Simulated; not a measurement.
# SiNH₂ (doublet): correlated methods under varied settings at a displaced geometry (v2)

Aim: run SiNH₂ (doublet) at one geometry under a spread of methods and options, and see what each costs and gives.

Method: the settings change from run to run; program: unnamed code, Gaussian basis.

19 further runs of the same task are left out: 9 that didn't finish, 10 set aside as unsound or not needed.

**1. The geometry**

The geometry is a PBE0/def2-TZVP stationary point (not a proven minimum) with its atoms shifted at random (size 0.100 Å).

4 atoms, charge 0, spin multiplicity 2.

Atoms are counted from 1 here; the program's logs count them from 0.

Bond lengths: Si1–N2 1.702 Å, N2–H3 0.992 Å, N2–H4 1.091 Å. Angles: Si1–N2–H3 125.2°, Si1–N2–H4 119.5°, H3–N2–H4 112.0°.

Coordinates:

```xyz
4
H2NSi
Si    0.0545   -0.0003    0.6413
N    -0.1104    0.0081   -1.0526
H    -0.0338    0.8106   -1.6298
H     0.0493   -0.9146   -1.6116
```

**2. MP2 on UHF/cc-pVDZ**

in.yaml reads:

```yaml
crystal:
  periodic: [false, false, false]
  atoms:
    - {symbol: Si, position_ang: [0.054491, -0.000297, 0.641278]}
    - {symbol: N, position_ang: [-0.110383, 0.008077, -1.052597]}
    - {symbol: H, position_ang: [-0.033763, 0.810645, -1.629840]}
    - {symbol: H, position_ang: [0.049346, -0.914610, -1.611626]}
basis:
  gaussian: {orbitals: cc-pVDZ}
magnetization: {spin_polarized: true, initial_magnetization: 1}
correlation: {method: mp2, electrons: all}
scf: {lower_state_search: light}
```

On the command line:

```
$ dft run in.yaml --threads 1 --pin off --events-out ev --progress --plain --max-ram 2393MiB
```

What it wrote:

```text
Functional definition: HF
  name "HF"
  cite "Fock, Z. Phys. 61, 126 (1930) doi:10.1007/BF01340294"
  parent pbe
  exchange = exact_x
  correlation = 0
408 factors; integrals over basis functions are off by at most 1.3e-3 eV
mean field evaluation 1: about -9372.7765 eV, gradient 1.9e1 eV
mean field evaluation 2: about -9372.8104 eV, gradient 1.9e1 eV
mean field evaluation 4: about -9374.5994 eV, gradient 1.8e0 eV
mean field evaluation 8: about -9374.6415 eV, gradient 2.6e-1 eV
mean field evaluation 16: about -9374.0128 eV, gradient 3.6e0 eV
mean field evaluation 32: about -9373.8760 eV, gradient 1.5e0 eV
mean field -9374.64447010 eV, -344.5118299140 hartree, gradient 3.3e-6 eV, S^2 0.771882; 5 other end points of the search recorded, 0 dependent functions left out
reference -9374.64447010 eV, -344.5118299140 hartree; 12, 11 occupied and 30, 31 virtual orbitals, 408 factors
second order -6.75996536 eV of doubles, -0.00000000 eV of singles
Total energy: -9381.40443546 eV, -344.7602540589 hartree
```

It took 0.42 s on 1 thread of Arm Neoverse V1, shared host.

From the report: ⟨S²⟩ of the determinant 0.772 (pure doublet: 0.75).

**3. CCSD on ROHF/STO-3G**

Edit in.yaml of step 2 so:

```diff
@@ -8,5 +8,6 @@
 basis:
-  gaussian: {orbitals: cc-pVDZ}
-magnetization: {spin_polarized: true, initial_magnetization: 1}
-correlation: {method: mp2, electrons: all}
-scf: {lower_state_search: light}
+  gaussian: {orbitals: STO-3G}
+magnetization: {spin_polarized: false, initial_magnetization: 1}
+hamiltonian: {pseudopotentials: {relativity: scalar}}
+correlation: {method: ccsd, electrons: outside_noble_gas}
+scf: {lower_state_search: off}
```

The command is unchanged.

What it wrote:

```text
Functional definition: HF
  name "HF"
  cite "Fock, Z. Phys. 61, 126 (1930) doi:10.1007/BF01340294"
  parent pbe
  exchange = exact_x
  correlation = 0
these checks for a lower state are left out or cut short: stability, starts, cluster_reference, orbital_swaps, neighbouring_geometries, increment
186 factors; integrals over basis functions are off by at most 1.9e-5 eV
mean field evaluation 1: about -9276.2245 eV, gradient 1.2e1 eV
mean field evaluation 2: about -9276.2642 eV, gradient 1.2e1 eV
mean field evaluation 4: about -9276.7749 eV, gradient 9.6e-1 eV
mean field evaluation 8: about -9276.7800 eV, gradient 1.0e-2 eV
mean field -9276.77998277 eV, -340.9153763393 hartree, gradient 1.2e-6 eV, S^2 0.750000; 0 other end points of the search recorded, 0 dependent functions left out
6 core orbitals not correlated: weight in the atoms' cores, before any rotation towards them, 1.000 or more for the frozen orbitals, at most 0.000 for the correlated occupied ones
reference -9276.77998277 eV, -340.9153763393 hartree; 6, 5 occupied and 4, 5 virtual orbitals, 186 factors
second order -1.93466922 eV of doubles, -0.01201806 eV of singles
cycle   1  -2.25545764 eV  change   -3.1e-1 eV  update   7.9e-2
cycle   2  -2.46005932 eV  change   -2.0e-1 eV  update   2.9e-2
cycle   3  -2.52934803 eV  change   -6.9e-2 eV  update   1.6e-2
cycle   4  -2.52663008 eV  change    2.7e-3 eV  update   5.4e-3
cycle   5  -2.52740949 eV  change   -7.8e-4 eV  update   1.5e-3
cycle   6  -2.52712160 eV  change    2.9e-4 eV  update   4.8e-4
cycle   7  -2.52727333 eV  change   -1.5e-4 eV  update   2.2e-4
cycle   8  -2.52740499 eV  change   -1.3e-4 eV  update   1.1e-4
cycle   9  -2.52735709 eV  change    4.8e-5 eV  update   6.8e-5
cycle  10  -2.52737566 eV  change   -1.9e-5 eV  update   4.7e-5
cycle  11  -2.52737363 eV  change    2.0e-6 eV  update   2.8e-5
cycle  12  -2.52737074 eV  change    2.9e-6 eV  update   1.4e-5
cycle  13  -2.52736699 eV  change    3.8e-6 eV  update   7.0e-6
Total energy: -9279.30734976 eV, -341.0082553631 hartree
Relativity: scalar
Checks for a lower state left out: stability, starts, cluster_reference, orbital_swaps, neighbouring_geometries, increment
```

It took 0.12 s on 1 thread of Arm Neoverse V1, shared host.

From the report: correlation -2.5274 eV; T1 0.025; largest double amplitude 0.07.

**4. HF/cc-pVDZ**

in.yaml reads:

```yaml
crystal:
  periodic: [false, false, false]
  atoms:
    - {symbol: Si, position_ang: [0.054491, -0.000297, 0.641278]}
    - {symbol: N, position_ang: [-0.110383, 0.008077, -1.052597]}
    - {symbol: H, position_ang: [-0.033763, 0.810645, -1.629840]}
    - {symbol: H, position_ang: [0.049346, -0.914610, -1.611626]}
basis:
  gaussian: {orbitals: cc-pVDZ}
magnetization: {spin_polarized: true, initial_magnetization: 1}
hamiltonian: {xc: hf}
accuracy: high
output: {forces: true, orbitals: {seedname: orbitals}}
```

Launched as before.

What it wrote:

```text
Functional definition: HF
  name "HF"
  cite "Fock, Z. Phys. 61, 126 (1930) doi:10.1007/BF01340294"
  parent pbe
  exchange = exact_x
  correlation = 0
905 factors; integrals over basis functions are off by at most 3.2e-9 eV
mean field evaluation 1: about -9372.7779 eV, gradient 1.9e1 eV
mean field evaluation 2: about -9372.8098 eV, gradient 1.9e1 eV
mean field evaluation 4: about -9374.6001 eV, gradient 1.8e0 eV
mean field evaluation 8: about -9374.6416 eV, gradient 2.6e-1 eV
mean field evaluation 16: about -9374.6445 eV, gradient 1.9e-8 eV
mean field evaluation 32: about -9373.7203 eV, gradient 5.4e-1 eV
mean field evaluation 64: about -9374.5413 eV, gradient 9.7e-1 eV
mean field -9374.64452580 eV, -344.5118319610 hartree, gradient 2.1e-8 eV, S^2 0.771882; 2 other end points of the search recorded, 0 dependent functions left out
the calculation of the forces begins
reference -9374.64452580 eV, -344.5118319610 hartree; 12, 11 occupied and 30, 31 virtual orbitals, 905 factors
Total energy: -9374.64452580 eV, -344.5118319610 hartree
Atom 0 at     0.054491    -0.000297     0.641278 Å, force    -0.051839     0.077647     0.646380 eV/Å
Atom 1 at    -0.110383     0.008077    -1.052597 Å, force     0.746270    -3.408299    -1.615736 eV/Å
Atom 2 at    -0.033763     0.810645    -1.629840 Å, force    -0.078084     0.461342    -0.486296 eV/Å
Atom 3 at     0.049346    -0.914610    -1.611626 Å, force    -0.616347     2.869310     1.455651 eV/Å
Dipole moment:     0.071259    -0.015611    -0.442929 e Å
```

It took 1.2 s on 1 thread of Arm Neoverse V1, shared host.

From the report: ⟨S²⟩ of the determinant 0.772 (pure doublet: 0.75).

**5. CCSDT/STO-3G**

Edit in.yaml of step 4 so:

```diff
@@ -8,6 +8,7 @@
 basis:
-  gaussian: {orbitals: cc-pVDZ}
+  gaussian: {orbitals: STO-3G}
 magnetization: {spin_polarized: true, initial_magnetization: 1}
-hamiltonian: {xc: hf}
-accuracy: high
-output: {forces: true, orbitals: {seedname: orbitals}}
+hamiltonian: {xc: {name: PBE}}
+correlation: {method: ccsdt, electrons: outside_noble_gas}
+scf: {omitted_lower_state_checks: [cluster_reference]}
+output: {forces: true}
```

Launched as before.

What it wrote:

```text
Functional definition: PBE
  name "PBE"
  cite "Perdew, Burke & Ernzerhof, Phys. Rev. Lett. 77, 3865 (1996) doi:10.1103/PhysRevLett.77.3865"
  parent pbe
  parameter kappa = 0.804
  parameter beta = 0.06672455060314922
  exchange = pbe_x(kappa = kappa, mu = beta*pi^2/3)
  correlation = pbe_c(beta = beta)
these checks for a lower state are left out or cut short: cluster_reference
263 factors; integrals over basis functions are off by at most 3.2e-8 eV
mean field evaluation 1: about -9278.8019 eV, gradient 1.3e1 eV
mean field evaluation 2: about -9278.7816 eV, gradient 1.3e1 eV
mean field evaluation 4: about -9279.8313 eV, gradient 1.5e0 eV
mean field evaluation 8: about -9279.8599 eV, gradient 2.9e-2 eV
mean field evaluation 16: about -9279.8599 eV, gradient 1.2e-6 eV
mean field -9279.85991256 eV, -341.0285616717 hartree, gradient 1.2e-6 eV, S^2 0.752837; 0 other end points of the search recorded, 0 dependent functions left out
6 core orbitals not correlated: weight in the atoms' cores, before any rotation towards them, 0.999 or more for the frozen orbitals, at most 0.000 for the correlated occupied ones
reference -9263.12486395 eV, -340.4135599787 hartree; 6, 5 occupied and 4, 5 virtual orbitals, 263 factors
second order -2.32685543 eV of doubles, -0.25156928 eV of singles
cycle   1  -2.57108708 eV  change   -9.3e-3 eV  update   9.3e-2
cycle   2  -2.80783846 eV  change   -2.4e-1 eV  update   4.9e-2
cycle   3  -2.93743755 eV  change   -1.3e-1 eV  update   1.4e-2
cycle   4  -2.93653294 eV  change    9.0e-4 eV  update   4.9e-3
cycle   5  -2.93582296 eV  change    7.1e-4 eV  update   2.9e-3
cycle   6  -2.93842504 eV  change   -2.6e-3 eV  update   1.5e-3
cycle   7  -2.93886341 eV  change   -4.4e-4 eV  update   6.7e-4
cycle   8  -2.93868658 eV  change    1.8e-4 eV  update   2.9e-4
cycle   9  -2.93874236 eV  change   -5.6e-5 eV  update   1.1e-4
cycle  10  -2.93874179 eV  change    5.7e-7 eV  update   4.7e-5
cycle  11  -2.93875543 eV  change   -1.4e-5 eV  update   2.4e-5
cycle  12  -2.93876590 eV  change   -1.0e-5 eV  update   1.5e-5
cycle  13  -2.93876104 eV  change    4.9e-6 eV  update   8.2e-6
cycle  14  -2.93876224 eV  change   -1.2e-6 eV  update   3.4e-6
cycle  15  -2.93875976 eV  change    2.5e-6 eV  update   1.4e-6
cycle  16  -2.93875911 eV  change    6.5e-7 eV  update   5.8e-7
the calculation of the forces begins
Total energy: -9266.06362306 eV, -340.5215573840 hartree
Atom 0 at     0.054491    -0.000297     0.641278 Å, force    -0.109518     0.121914     0.314715 eV/Å
Atom 1 at    -0.110383     0.008077    -1.052597 Å, force     0.309632    -4.229574     1.691262 eV/Å
Atom 2 at    -0.033763     0.810645    -1.629840 Å, force     0.169350     2.388199    -2.307802 eV/Å
Atom 3 at     0.049346    -0.914610    -1.611626 Å, force    -0.369464     1.719461     0.301825 eV/Å
Dipole moment:     0.073275     0.004912    -0.232599 e Å
Checks for a lower state left out: cluster_reference
```

It took 1.8 s on 1 thread of Arm Neoverse V1, shared host.

From the report: ⟨S²⟩ of the determinant 0.753 (pure doublet: 0.75); correlation -2.9388 eV; T1 0.015; largest double amplitude 0.08. The orbitals are Kohn-Sham ones, so correlation energy and T1 don't compare with those on Hartree-Fock orbitals.

**6. CASSCF(3,8)/cc-pVDZ**

in.yaml reads:

```yaml
crystal:
  periodic: [false, false, false]
  atoms:
    - {symbol: Si, position_ang: [0.054491, -0.000297, 0.641278]}
    - {symbol: N, position_ang: [-0.110383, 0.008077, -1.052597]}
    - {symbol: H, position_ang: [-0.033763, 0.810645, -1.629840]}
    - {symbol: H, position_ang: [0.049346, -0.914610, -1.611626]}
basis:
  gaussian: {orbitals: cc-pVDZ}
magnetization: {spin_polarized: false, initial_magnetization: 1}
correlation: {active_space: {window: {electrons: 3, orbitals: 8}}}
output: {forces: true}
```

Same command.

What it wrote:

```text
Functional definition: HF
  name "HF"
  cite "Fock, Z. Phys. 61, 126 (1930) doi:10.1007/BF01340294"
  parent pbe
  exchange = exact_x
  correlation = 0
408 factors; integrals over basis functions are off by at most 1.3e-3 eV
mean field evaluation 1: about -9372.7789 eV, gradient 2.7e1 eV
mean field evaluation 2: about -9372.8122 eV, gradient 2.7e1 eV
mean field evaluation 4: about -9374.5016 eV, gradient 2.1e0 eV
mean field evaluation 8: about -9374.5207 eV, gradient 4.6e-4 eV
mean field evaluation 16: about -9374.5199 eV, gradient 3.3e-1 eV
mean field -9374.52070280 eV, -344.5072815494 hartree, gradient 5.1e-6 eV, S^2 0.750000; 4 other end points of the search recorded, 0 dependent functions left out
reference -9374.52070280 eV, -344.5072815494 hartree; 12, 11 occupied and 30, 31 virtual orbitals, 408 factors
state -9375.76310289 eV, -344.5529389108 hartree
the orbitals are reached from a further start. From the first start the search ends at -9375.21312952 eV, -344.5327277620 hartree
the calculation of the forces begins
Total energy: -9375.76310289 eV, -344.5529389108 hartree
Atom 0 at     0.054491    -0.000297     0.641278 Å, force    -0.035072     0.077581     0.732256 eV/Å
Atom 1 at    -0.110383     0.008077    -1.052597 Å, force     0.708390    -3.406742    -1.721586 eV/Å
Atom 2 at    -0.033763     0.810645    -1.629840 Å, force    -0.065602     0.435333    -0.474504 eV/Å
Atom 3 at     0.049346    -0.914610    -1.611626 Å, force    -0.607715     2.893828     1.463834 eV/Å
Dipole moment:     0.074986    -0.010761    -0.391778 e Å
```

Wall time 2.6 s (1 thread of Arm Neoverse V1, shared host).

From the report: 224 determinants; active occupations 1.92, 0.99, 0.05, 0.02, 0.01, 0.01, 0.01, 0.00.

**7. CISD/cc-pVDZ**

Edit in.yaml of step 6 so:

```diff
@@ -8,5 +8,4 @@
 basis:
-  gaussian: {orbitals: cc-pVDZ}
+  gaussian: {orbitals: cc-pVDZ, point_charges: [{charge: -0.50, position_ang: [3.117, 0.301, 0.400]}]}
 magnetization: {spin_polarized: false, initial_magnetization: 1}
-correlation: {active_space: {window: {electrons: 3, orbitals: 8}}}
-output: {forces: true}
+correlation: {active_space: {ras: {orbitals: [11, 1, 30], electrons: 23, max_holes: 2, max_particles: 2}, fixed_orbitals: true}}
```

Launched as before.

What it wrote:

```text
Functional definition: HF
  name "HF"
  cite "Fock, Z. Phys. 61, 126 (1930) doi:10.1007/BF01340294"
  parent pbe
  exchange = exact_x
  correlation = 0
408 factors; integrals over basis functions are off by at most 1.3e-3 eV
mean field evaluation 1: about -9372.9018 eV, gradient 2.7e1 eV
mean field evaluation 2: about -9372.9345 eV, gradient 2.7e1 eV
mean field evaluation 4: about -9374.6668 eV, gradient 2.0e0 eV
mean field evaluation 8: about -9374.6863 eV, gradient 5.0e-4 eV
mean field evaluation 16: about -9374.5808 eV, gradient 1.0e0 eV
mean field -9374.68625156 eV, -344.5133653543 hartree, gradient 6.7e-6 eV, S^2 0.750000; 2 other end points of the search recorded, 0 dependent functions left out
reference -9374.68625156 eV, -344.5133653543 hartree; 12, 11 occupied and 30, 31 virtual orbitals, 408 factors
state -9381.61017053 eV, -344.7678146833 hartree
Total energy: -9381.61017053 eV, -344.7678146833 hartree
```

It took 32 s on 1 thread of Arm Neoverse V1, shared host.

From the report: 279,882 determinants.

**8. The runs in one table**

Where basis and cores are those of an earlier UCCSDT(Q)/cc-pVDZ run (-9382.1194 eV), and the state is the same kind, the miss against it is given.

```csv
level,correlated,functions,energy (eV),from UCCSDT(Q) (meV),time
MP2 on UHF/cc-pVDZ,all,42,-9381.4044,,0.42 s
CCSD on ROHF/STO-3G (relativity set),outside noble gas,16,-9279.3073,,0.12 s
HF/cc-pVDZ,,42,-9374.6445,7474.8,1.2 s
CCSDT/STO-3G (on PBE orbitals),outside noble gas,16,-9266.0636,,1.8 s
"CASSCF(3,8)/cc-pVDZ",,42,-9375.7631,6356.3,2.6 s
CISD/cc-pVDZ (beside a point charge),all,42,-9381.6102,,32 s
```

**9. Outcome**

| quantity | value |
| --- | --- |
| runs | 6 |
| quickest | CCSD on ROHF/STO-3G (relativity set), 0.12 s |
| slowest | CISD/cc-pVDZ (beside a point charge), 32 s |

What this shows: Total energies in different bases, with other cores or another treatment of relativity can't be set against each other. CISD/cc-pVDZ (beside a point charge) took 263 times as long as CCSD on ROHF/STO-3G (relativity set); the jobs differ in more than the method. Hartree-Fock, CASSCF and CASCI lack dynamic correlation by design.
